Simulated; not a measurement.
## Chalcopyrite AgAlSe2, band gap

Reference value: 2.55 eV (measured, temperature not stated, not corrected to a static lattice, direct or pseudo-direct at Γ; as tabulated in Ghosh et al. (2024), arXiv:2401.16805).

Task: What do LDA+SOC, PBE+SOC, PBEsol+SOC, r²SCAN+SOC, HSE06+SOC give, and how far is each from the reference?

Result: 
| level (code) | value (eV) | difference (eV) |
|---|---|---|
| LDA+SOC | 0.96 | -1.59 |
| PBE+SOC | 1.19 | -1.36 |
| PBEsol+SOC | 1.07 | -1.48 |
| r²SCAN+SOC | 1.75 | -0.80 |
| HSE06+SOC | 2.25 | -0.3 |

Closest of the ranked levels: HSE06+SOC (-0.3 eV). Farthest off among them: LDA+SOC (-1.59 eV). Of the ranked levels only HSE06+SOC lands within 0.5 eV. All 5 levels lie below the reference.

Density-functional gaps are differences of (generalised) Kohn–Sham levels of a static lattice; semilocal ones lie below quasiparticle gaps as a rule. Measured gaps hold zero-point and thermal shifts unless a correction is named.  Values are at the measured cell (atoms relaxed with PBEsol). Cutoffs and k meshes differ between the levels. The program's density-functional and Hartree–Fock values are scalar-relativistic unless marked +SOC, with PAW data made under PBE.

Differences are worked out from the printed values.

The program is an electronic-structure code.
